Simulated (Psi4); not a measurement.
# C2H5N (SMILES C=NC) at CAM-B3LYP/aug-cc-pVDZ

What is the energy change on altering one bond length of C2H5N at CAM-B3LYP/aug-cc-pVDZ? 

Program for the calculation: Psi4 1.11.

2 further runs of the same task are left out: 1 that didn't finish, 1 set aside as unsound or not needed.

**Experimental background.**

NIST CCCBDB quotes, for the gas: dipole moment 1.53 D.

How close the calculation comes is told below.

## (1) The system as given

The species is C2H5N (8 atoms), meant as a singlet with charge 0. SMILES: `C=NC`. The shape is that of a PBE0-D4/def2-TZVP optimisation.

Bond lengths: C1–N2 1.257 Å, N2–C3 1.439 Å, C1–H4 1.100 Å, C1–H5 1.090 Å, C3–H6 1.100 Å, C3–H7 1.093 Å, C3–H8 1.093 Å. Angles: C1–N2–C3 117.9°, N2–C1–H4 123.2°, N2–C1–H5 119.4°, N2–C3–H6 113.7°, N2–C3–H7 109.0°, N2–C3–H8 109.1°, H4–C1–H5 117.3°, H6–C3–H7 109.1°, H6–C3–H8 109.1°, H7–C3–H8 106.7°.

## (2) Energy and gradient at CAM-B3LYP/aug-cc-pVDZ

File input.in:

```
memory 1.6 GB

molecule mol {
  0 1
  C
  N 1 1.256878
  C 2 1.438892 1 117.94198
  H 1 1.099958 2 123.24716 3 0.06318
  H 1 1.089614 4 117.32523 2 179.99217
  H 3 1.099929 2 113.73349 1 -0.41525
  H 3 1.093351 6 109.05786 2 -121.89794
  H 3 1.093296 7 106.66623 6 117.66483
  symmetry c1
}

set basis aug-cc-pVDZ
set puream true
set e_convergence 1e-09
set d_convergence 1e-08
set scf_type pk
set dft_radial_points 99
set dft_spherical_points 590

energy_value, wavefunction = gradient('cam-b3lyp', return_wfn=True)
oeprop(wavefunction, 'DIPOLE', 'WIBERG_LOWDIN_INDICES', 'MAYER_INDICES', title='CAM-B3LYP')
```

Command:

```bash
$ psi4 -n 1 input.in input.out
```

input.out:

```text
[...]
  Running in c1 symmetry.
[...]
  Nuclear repulsion =   72.513264818548194
[...]
  Multiplicity = 1
[...]
  Nalpha       = 12
  Nbeta        = 12
[...]
    Number of basis functions: 114
[...]
   @RKS iter   1:  -133.65043233540598   -4.41931e-01   5.74989e-03 DIIS/ADIIS
[...]
   @RKS iter  11:  -133.87935618872640   -1.20224e-11   4.28296e-09 DIIS
[...]
    Orbital Energies [Eh]
    ---------------------
    Doubly Occupied:
       1A    -14.411184     2A    -10.300419     3A    -10.280417
       4A     -1.013801     5A     -0.796052     6A     -0.659883
       7A     -0.554185     8A     -0.533542     9A     -0.506994
      10A     -0.446397    11A     -0.372235    12A     -0.323837
[...]
  @RKS Final Energy:  -133.87935618872640
   => Energetics <=
    Nuclear Repulsion Energy =             72.5132648185481941
    One-Electron Energy =                -322.7889568118623060
    Two-Electron Energy =                 130.4853523134190425
    DFT Exchange-Correlation Energy =     -14.0890165088313353
    Empirical Dispersion Energy =           0.0000000000000000
    VV10 Nonlocal Energy =                  0.0000000000000000
    Total Energy =                       -133.8793561887264332
[...]
  -Total Gradient:
     Atom            X                  Y                   Z
    ------   -----------------  -----------------  -----------------
       1        0.000024519082    -0.001248820074     0.006204479597
       2       -0.000057458339    -0.003211599686    -0.005196362958
       3        0.000007264958     0.002348752458    -0.002489929806
       4        0.000005772859     0.002694536440     0.001023645160
       5        0.000015152237    -0.002880067199     0.001669661805
       6        0.000005457056     0.002110791235     0.002345576109
       7       -0.002652639873     0.000105658667    -0.001778169724
       8        0.002651925640     0.000077624203    -0.001777146083
[...]
 Multipole Moments:
 ------------------------------------------------------------------------------------
     Multipole            Electronic (a.u.)      Nuclear  (a.u.)        Total (a.u.)
 ------------------------------------------------------------------------------------
 L = 1.  Multiply by 2.5417464519 to convert [e a0] to [Debye]
 Dipole X            :         -0.0007614            0.0013024            0.0005411
 Dipole Y            :          1.7743447           -2.2840585           -0.5097138
 Dipole Z            :         -0.2852566           -0.0760120           -0.3612686
 Magnitude           :                                                    0.6247587
[...]
```

It took 97 s on 1 thread of Intel Xeon Platinum 8259CL at 2.50GHz (Skylake/Cascade Lake), shared host; peak memory 0.85 GiB.

## (3) The distorted shape: the energy at CAM-B3LYP/aug-cc-pVDZ

File c2h5n.xyz:

```xyz
8
C2H5N
C     -0.579027     0.787071    -0.881637
N      0.577273     0.351871    -0.650737
C      0.754973    -0.525529     0.475763
H     -1.585200     0.492200    -0.173900
H     -0.741327     1.452271    -1.729237
H     -0.171627    -0.720729     1.035363
H      1.167473    -1.475629     0.125663
H      1.496373    -0.092129     1.152363
```

File run.py:

```python
import numpy as np
from ase.calculators.psi4 import Psi4
from ase.io import read

atoms = read('c2h5n.xyz')
calc = Psi4(atoms=atoms, method='cam-b3lyp', basis='aug-cc-pVDZ', memory='1600MB', num_threads=1, charge=0, multiplicity=1, label='calc')
calc.psi4.set_options({'puream': True, 'e_convergence': 1e-09, 'd_convergence': 1e-08, 'scf_type': 'pk', 'dft_radial_points': 99, 'dft_spherical_points': 590})
atoms.calc = calc

print(f'energy: {atoms.get_potential_energy():.6f} eV')
```

Command:

```bash
$ python run.py
```

calc.dat:

```text
[...]
  Running in c1 symmetry.
[...]
  Nuclear repulsion =   71.958024517231337
[...]
  Multiplicity = 1
[...]
  Nalpha       = 12
  Nbeta        = 12
[...]
    Number of basis functions: 114
[...]
   @RKS iter   1:  -133.62903672491021   -4.70203e-01   5.86471e-03 DIIS/ADIIS
[...]
   @RKS iter  11:  -133.86828288139543   -1.88152e-11   5.59848e-09 DIIS
[...]
    Orbital Energies [Eh]
    ---------------------
    Doubly Occupied:
       1A    -14.415084     2A    -10.315323     3A    -10.281855
       4A     -1.015252     5A     -0.796065     6A     -0.648320
       7A     -0.544940     8A     -0.528309     9A     -0.508336
      10A     -0.441616    11A     -0.373967    12A     -0.325567
[...]
  @RKS Final Energy:  -133.86828288139543
   => Energetics <=
    Nuclear Repulsion Energy =             71.9580245172313369
    One-Electron Energy =                -321.6919064139069064
    Two-Electron Energy =                 129.9139012966224982
    DFT Exchange-Correlation Energy =     -14.0483022813423464
    Empirical Dispersion Energy =           0.0000000000000000
    VV10 Nonlocal Energy =                  0.0000000000000000
    Total Energy =                       -133.8682828813954302
[...]
 Multipole Moments:
 ------------------------------------------------------------------------------------
     Multipole            Electronic (a.u.)      Nuclear  (a.u.)        Total (a.u.)
 ------------------------------------------------------------------------------------
 L = 1.  Multiply by 2.5417464519 to convert [e a0] to [Debye]
 Dipole X            :          0.5365614           -0.9740737           -0.4375123
 Dipole Y            :          1.0360510           -1.1636218           -0.1275709
 Dipole Z            :         -1.5583285            1.8632911            0.3049625
 Magnitude           :                                                    0.5483553
[...]
```

The script printed:

```text
energy: -3642.741522 eV
```

Run time: 76 s. Hardware: 1 thread of Intel Xeon Platinum 8259CL at 2.50GHz (Skylake/Cascade Lake), shared host; peak memory 0.87 GiB.

## (4) Outcome

Level: CAM-B3LYP/aug-cc-pVDZ.

| quantity | value |
| --- | --- |
| first shape: total energy | -133.87936 Eh |
| first shape: dipole moment | 1.59 D |
| first shape: HOMO energy | -8.81 eV |
| first shape: LUMO energy | 0.39 eV |
| first shape: HOMO–LUMO gap | 9.20 eV |
| first shape: largest force on an atom | 0.325 eV/Å |
| distorted shape: total energy | -133.86828 Eh |
| distorted shape: dipole moment | 1.39 D |
| distorted shape: HOMO energy | -8.86 eV |
| distorted shape: LUMO energy | 0.39 eV |
| distorted shape: HOMO–LUMO gap | 9.25 eV |
| energy change with the C1–H4 bond stretched from 1.100 to 1.265 Å | 0.301 eV |

In words: With the C1–H4 bond stretched from 1.100 to 1.265 Å the energy rises by 0.30 eV (29.1 kJ/mol). The first shape isn't relaxed at this level, so the change isn't measured from a minimum. The largest force (first shape) is 0.33 eV/Å: the shape isn't a stationary point for this species at this level. Experiment gives 1.53 D for the dipole moment (NIST CCCBDB), so the computed value is 0.06 D (4 %) too high.
